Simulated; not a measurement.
# C₃HF₃: a few dozen steps of dynamics

What does C₃HF₃ do in its first 100 fs with a Nosé-Hoover thermostat, with the temperature set to 1000 K?

Program: an electronic-structure code, Gaussian basis. Level of theory: BLYP/6-31G*. These are calculated values, not measurements.

## Step 1: The geometry

The geometry comes from an earlier relaxation with PBE0-D4 in a triple-zeta def2 set; it is a stationary point, not always the lowest conformer.

7 atoms, charge 0, spin multiplicity 1.

Atoms are counted from 1 here; the program's logs count them from 0.

Bond lengths: C1–C2 1.195 Å, C1–H7 1.066 Å, C2–C3 1.461 Å, C3–F4 1.335 Å, C3–F5 1.335 Å, C3–F6 1.335 Å. Angles: C2–C1–H7 180.0°, C1–C2–C3 180.0°, C2–C3–F4 111.2°, C2–C3–F5 111.2°, C2–C3–F6 111.2°, F4–C3–F5 107.7°, F4–C3–F6 107.7°, F5–C3–F6 107.7°.

As a file:

| atom | x (Å) | y (Å) | z (Å) |
| --- | --- | --- | --- |
| C1 | 1.24882 | -1.23406 | 0.05065 |
| C2 | 0.39888 | -0.39429 | 0.01104 |
| C3 | -0.64067 | 0.63148 | -0.03654 |
| F4 | -1.81936 | 0.10856 | -0.38220 |
| F5 | -0.34166 | 1.58105 | -0.92602 |
| F6 | -0.79136 | 1.22149 | 1.15149 |
| H7 | 2.00656 | -1.98234 | 0.08588 |

## Step 2: The run

in.yaml

```yaml
crystal:
  periodic: [false, false, false]
  atoms:
    - {symbol: C, position_ang: [1.248816, -1.234058, 0.050647]}
    - {symbol: C, position_ang: [0.398882, -0.394294, 0.011037]}
    - {symbol: C, position_ang: [-0.640668, 0.631485, -0.036544]}
    - {symbol: F, position_ang: [-1.819363, 0.108557, -0.382196]}
    - {symbol: F, position_ang: [-0.341664, 1.581053, -0.926018]}
    - {symbol: F, position_ang: [-0.791362, 1.221494, 1.151493]}
    - {symbol: H, position_ang: [2.006559, -1.982337, 0.085880]}
basis:
  gaussian: {orbitals: "6-31G*"}
hamiltonian: {xc: {name: BLYP}}
md: {timestep: 2 fs, n_steps: 50, ensemble: nvt_nose_hoover, temperature: 1000, initial_velocities: maxwell_boltzmann, seed: 257}
```

The run is started by

```console
$ dft run in.yaml --threads 2 --pin off --events-out ev --progress --plain --max-ram 4352MiB
```

The log of the run, cut to the lines that bear on the results:

```text
Functional definition: BLYP
  name "BLYP"
  cite "Becke, Phys. Rev. A 38, 3098 (1988) doi:10.1103/PhysRevA.38.3098"
  cite "Lee, Yang & Parr, Phys. Rev. B 37, 785 (1988) doi:10.1103/PhysRevB.37.785"
[...]
909 factors; their error is unknown
[...]
mean field -11273.45970132 eV, -414.2920025982 hartree, gradient 2.1e-5 eV, S^2 0.000000; 0 other end points of the search recorded, 0 dependent functions left out
[...]
reference -11273.45990170 eV, -414.2920099619 hartree; 23, 23 occupied and 69, 69 virtual orbitals, 909 factors
md step     0: t =     0.00 fs  T =  1000.0 K  F+E_penalty+E_count = -11273.45970132 eV  E_kin = 0.646300 eV  conserved = -11272.81340133 eV  (26 SCF iters)
[...]
md step    12: t =    24.00 fs  T =   773.2 K  F+E_penalty+E_count = -11273.29774228 eV  E_kin = 0.499735 eV  conserved = -11272.80367956 eV  (32 SCF iters)
[...]
md step    24: t =    48.00 fs  T =   825.1 K  F+E_penalty+E_count = -11273.30266957 eV  E_kin = 0.533267 eV  conserved = -11272.80170594 eV  (31 SCF iters)
[...]
md step    36: t =    72.00 fs  T =   770.6 K  F+E_penalty+E_count = -11273.21799667 eV  E_kin = 0.498067 eV  conserved = -11272.80151446 eV  (31 SCF iters)
[...]
md step    48: t =    96.00 fs  T =   574.7 K  F+E_penalty+E_count = -11273.00073878 eV  E_kin = 0.371399 eV  conserved = -11272.80112711 eV  (31 SCF iters)
[...]
md step    49: t =    98.00 fs  T =   547.4 K  F+E_penalty+E_count = -11272.97438926 eV  E_kin = 0.353755 eV  conserved = -11272.79890083 eV  (31 SCF iters)
[...]
md step    50: t =   100.00 fs  T =   558.0 K  F+E_penalty+E_count = -11272.97042919 eV  E_kin = 0.360615 eV  conserved = -11272.79460691 eV  (32 SCF iters)
Total energy: -11272.97063370 eV, -414.2740296947 hartree
Atom 0 at     1.332026    -1.274215     0.010397 Å, force     0.209468     0.285808     1.361535 eV/Å
Atom 1 at     0.392328    -0.477971    -0.043203 Å, force    -0.311617     0.773608     0.799211 eV/Å
Atom 2 at    -0.677263     0.617267     0.005408 Å, force     0.940406     0.260558    -1.531500 eV/Å
Atom 3 at    -1.896859     0.083848    -0.423618 Å, force     1.149890     0.912485     1.060909 eV/Å
Atom 4 at    -0.304219     1.614126    -0.974235 Å, force    -0.719080    -1.325399     1.670065 eV/Å
Atom 5 at    -0.785759     1.292781     1.252190 Å, force    -0.020356    -1.505856    -2.110562 eV/Å
Atom 6 at     2.178468    -1.838588     0.503481 Å, force    -1.248711     0.598796    -1.249657 eV/Å
Dipole moment:     0.287387    -0.296746     0.152184 e Å
```

Run time: 30 s. Hardware: 2 threads of Intel Xeon 6975P-C, shared host.

## Step 3: The trajectory

One row in 4; energies are counted from the first frame:

| time (fs) | T (K) | potential (meV) | conserved (meV) | C3–F5 (Å) |
| --- | --- | --- | --- | --- |
| 0.0 | 1000 | 0.0 | 0.00 | 1.335 |
| 8.0 | 548 | 300.0 | 7.94 | 1.458 |
| 16.0 | 192 | 539.1 | 15.82 | 1.448 |
| 24.0 | 773 | 162.0 | 9.72 | 1.363 |
| 32.0 | 775 | 164.1 | 2.00 | 1.336 |
| 40.0 | 188 | 556.8 | 10.84 | 1.346 |
| 48.0 | 825 | 157.0 | 11.69 | 1.337 |
| 56.0 | 699 | 250.3 | 4.03 | 1.381 |
| 64.0 | 328 | 507.2 | 9.30 | 1.438 |
| 72.0 | 771 | 241.7 | 11.89 | 1.408 |
| 80.0 | 675 | 338.3 | 16.44 | 1.306 |
| 88.0 | 774 | 295.8 | 8.02 | 1.323 |
| 96.0 | 575 | 459.0 | 12.27 | 1.430 |

Positions (Å) and forces (eV/Å) at 100.0 fs:

```xyz
7

C     1.332   -1.274    0.010    0.209    0.286    1.362
C     0.392   -0.478   -0.043   -0.312    0.774    0.799
C    -0.677    0.617    0.005    0.940    0.261   -1.532
F    -1.897    0.084   -0.424    1.150    0.912    1.061
F    -0.304    1.614   -0.974   -0.719   -1.325    1.670
F    -0.786    1.293    1.252   -0.020   -1.506   -2.111
H     2.178   -1.839    0.503   -1.249    0.599   -1.250
```

## Step 4: Results

```
                              quantity                          value
                                length             50 steps of 2.0 fs
     temperature, first and last frame                    1000, 558 K
              temperature, second half  mean 651 K, from 304 to 866 K
                swing of the potential                        630 meV
largest change of the conserved energy                      18.79 meV
                        range of C3–F5               1.290 to 1.470 Å
```

In words: From 1000 K at the start the temperature swings between 143 and 1066 K: with 7 atoms it has no steady value yet; starting near a minimum, about half of the kinetic energy flows into the potential. The conserved energy moves by 18.79 meV, 3.0 % of the potential's swing, so the step is short enough for this stretch. C3–F5 swings most, by 0.18 Å; no bond breaks. A run of 100 fs gives no averages.
